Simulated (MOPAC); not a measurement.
MOPAC input (PM6):

```
PM6 FORCE THERMO(298,298) PRECISE LET GEO-OK AUX(PRECISION=9) THREADS=1
CH2F2

C     0.00470234 1    0.00566331 1    0.53947024 1
F    -0.01651249 1    1.05380769 1   -0.32194274 1
F     0.01108989 1   -1.06033688 1   -0.29998736 1
H    -0.92431850 1   -0.00024105 1    1.13884545 1
H     0.94403893 1    0.02398050 1    1.12230021 1
```

Output:

```
 *******************************************************************************
 **                                                                           **
 **                              MOPAC v23.2.5                                **
 **                                                                           **
 *******************************************************************************
 ** MOPAC's Digital Object Identifier: https://doi.org/10.5281/zenodo.6511958 **
 **                                                                           **
 ** Please cite the open-source release paper for use of this MOPAC version:  **
 ** J. E. Moussa and J. J. P. Stewart (2026)                                  **
 ** MOPAC: An open-source semiempirical molecular orbital program             **
 ** J. Open Source Softw., 11(119), 8025, https://doi.org/10.21105/joss.08025 **
 *******************************************************************************

                              PM6 CALCULATION RESULTS

 *******************************************************************************
 *  PM6        - The PM6 Hamiltonian to be used
 *  GEO-OK     - OVERRIDE INTERATOMIC DISTANCE AND OTHER SAFETY CHECKS
 *  LET        - OVERRIDE SOME SAFETY CHECKS
 *  PRECISE    - TIGHTER CRITERIA TO BE USED
 *  FORCE      - FORCE CALCULATION SPECIFIED
 *  AUX        - OUTPUT AUXILIARY INFORMATION
 *  THERMO     - THERMODYNAMIC QUANTITIES TO BE CALCULATED
 *******************************************************************************
PM6 FORCE THERMO(298,298) PRECISE LET GEO-OK AUX(PRECISION=9) THREADS=1
 CH2F2

   ATOM   CHEMICAL          X               Y               Z
  NUMBER   SYMBOL      (ANGSTROMS)     (ANGSTROMS)     (ANGSTROMS)

     1       C          0.00470234  *   0.00566331  *   0.53947024  *
     2       F         -0.01651249  *   1.05380769  *  -0.32194274  *
     3       F          0.01108989  *  -1.06033688  *  -0.29998736  *
     4       H         -0.92431850  *  -0.00024105  *   1.13884545  *
     5       H          0.94403893  *   0.02398050  *   1.12230021  *

          CARTESIAN COORDINATES

    NO.       ATOM           X           Y           Z

     1         C          0.0047      0.0057      0.5395
     2         F         -0.0165      1.0538     -0.3219
     3         F          0.0111     -1.0603     -0.3000
     4         H         -0.9243     -0.0002      1.1388
     5         H          0.9440      0.0240      1.1223

 General Reference for PM6:
 "Optimization of Parameters for Semiempirical Methods V: Modification of NDDO Approximations
 and Application to 70 Elements", J. J. P. Stewart, J. Mol. Mod., 13, 1173-1213 (2007)
 URL: https://link.springer.com/article/10.1007/s00894-007-0233-4

           Empirical Formula: C H2 F2  =     5 atoms

      MOLECULAR POINT GROUP   :   C2v

      RHF CALCULATION, NO. OF DOUBLY OCCUPIED LEVELS = 10

          HEAT OF FORMATION =    -104.741415 KCALS/MOLE

          CARTESIAN COORDINATE DERIVATIVES
[...]
 TRANSITION DIPOLE   0.7756         C 1 -- F 3         +25.5% ( 61.0%)     91.0%
 TRAVEL (Ang.)       0.1790         C 1 -- H 4         +19.7% ( 53.6%)      0.0%
 REDUCED MASS        1.7721         C 1 -- H 5         +19.7% ( 53.6%)      0.0%
 EFFECTIVE MASS      9.0414
 FORCE CONSTANT      1.4724

 VIBRATION          5    2A1         ATOM PAIR     ENERGY CONTRIBUTION    RADIAL
 FREQUENCY          1206.17         C 1 -- F 3         +28.1% ( 70.0%)     77.4%
 TRANSITION DIPOLE   0.6312         C 1 -- F 2         +28.1% ( 70.0%)     77.4%
 TRAVEL (Ang.)       0.1399         C 1 -- H 5         +15.5% ( 51.9%)     84.6%
 REDUCED MASS        2.8574         C 1 -- H 4         +15.5% ( 51.9%)     84.6%
 EFFECTIVE MASS     11.8590         F 2 -- F 3         +12.8% ( 47.3%)    100.0%
 FORCE CONSTANT      2.4493

 VIBRATION          6    3A1         ATOM PAIR     ENERGY CONTRIBUTION    RADIAL
 FREQUENCY          1293.67         C 1 -- H 4         +32.7% ( 67.3%)      4.0%
 TRANSITION DIPOLE   0.1178         C 1 -- H 5         +32.7% ( 67.3%)      4.0%
 TRAVEL (Ang.)       0.2203         C 1 -- F 3         +16.5% ( 47.8%)     58.0%
 REDUCED MASS        1.0737         C 1 -- F 2         +16.5% ( 47.8%)     58.0%
 EFFECTIVE MASS      4.5812
 FORCE CONSTANT      1.0588

 VIBRATION          7    2B2         ATOM PAIR     ENERGY CONTRIBUTION    RADIAL
 FREQUENCY          1300.78         C 1 -- H 4         +29.8% ( 76.3%)      0.0%
 TRANSITION DIPOLE   0.7585         C 1 -- H 5         +29.8% ( 76.3%)      0.0%
 TRAVEL (Ang.)       0.1351         C 1 -- F 3         +19.7% ( 62.1%)     68.4%
 REDUCED MASS        2.8386         C 1 -- F 2         +19.7% ( 62.1%)     68.4%
 EFFECTIVE MASS      6.9332
 FORCE CONSTANT      2.8299

 VIBRATION          8    2B1         ATOM PAIR     ENERGY CONTRIBUTION    RADIAL
 FREQUENCY          2638.14         C 1 -- H 4         +49.0% ( 72.3%)     98.3%
 TRANSITION DIPOLE   0.5764         C 1 -- H 5         +49.0% ( 72.3%)     98.3%
 TRAVEL (Ang.)       0.2239         C 1 -- F 3          +1.0% ( 10.6%)      0.0%
 REDUCED MASS        0.5098         C 1 -- F 2          +1.0% ( 10.6%)      0.0%
 EFFECTIVE MASS      1.5024
 FORCE CONSTANT      2.0906

 VIBRATION          9    4A1         ATOM PAIR     ENERGY CONTRIBUTION    RADIAL
 FREQUENCY          2675.16         C 1 -- H 5         +49.5% ( 69.5%)     96.3%
 TRANSITION DIPOLE   0.3846         C 1 -- H 4         +49.5% ( 69.5%)     96.3%
 TRAVEL (Ang.)       0.2283         C 1 -- F 3          +0.5% (  7.1%)     33.3%
 REDUCED MASS        0.4837         C 1 -- F 2          +0.5% (  7.1%)     33.3%
 EFFECTIVE MASS      1.2042
 FORCE CONSTANT      2.0394

      SYMMETRY NUMBER FOR POINT-GROUP C2v =  2

          SYSTEM IS A GROUND STATE

 CH2F2

          MOLECULE IS NOT LINEAR

          THERE ARE  9 GENUINE VIBRATIONS IN THIS SYSTEM
          THIS THERMODYNAMICS CALCULATION IS LIMITED TO
          MOLECULES WHICH HAVE NO INTERNAL ROTATIONS

                    CALCULATED THERMODYNAMIC PROPERTIES
                                          *
   TEMP. (K)   PARTITION FUNCTION   H.O.F.    ENTHALPY  HEAT CAPACITY ENTROPY
                                   KCAL/MOL   CAL/MOLE    CAL/K/MOL  CAL/K/MOL

 298.00  VIB.     0.1119D+01                   210.7346     2.6024     0.9312
         ROT.     0.6163D+04                   888.2803     2.9808    20.3217
         INT.     0.6898D+04                  1099.0149     5.5832    21.2529
         TRA.     0.3628D+27                  1480.4672     4.9680    37.7679
         TOT.                     -104.741    2579.4821    10.5512    59.0208

   *: NOTE: HEATS OF FORMATION ARE RELATIVE TO THE
            ELEMENTS IN THEIR STANDARD STATE AT 298K
              (=  Standard Enthalpy of Formation).

            Hvib:  Zero-point energy is not included.
                   frequencies of less than zero cm-1 are not included.
            Hrot = (3/2)RT
            Htra = (3/2)RT + pV = (5/2)RT

            Heat capacity is Cp, not Cv

          For more information, see: HTTP://OpenMOPAC.net/Manual/thermochemistry.html

           FORCE CONSTANT IN CARTESIAN COORDINATES (Millidynes/A)

    ATOM   CHEMICAL       X               Y               Z
   NUMBER   SYMBOL  FORCE CONSTANT  FORCE CONSTANT  FORCE CONSTANT

      1       C        7.949943        8.033481        6.433941
      2       F        7.503433        0.890105        0.592554
      3       F        1.319318        7.074220        0.592554
      4       H        1.124476        1.326246        2.902751
      5       H        1.124473        1.326241        2.902760

 **********************
 *                    *
 * JOB ENDED NORMALLY *
 *                    *
 **********************

 == MOPAC DONE ==
```
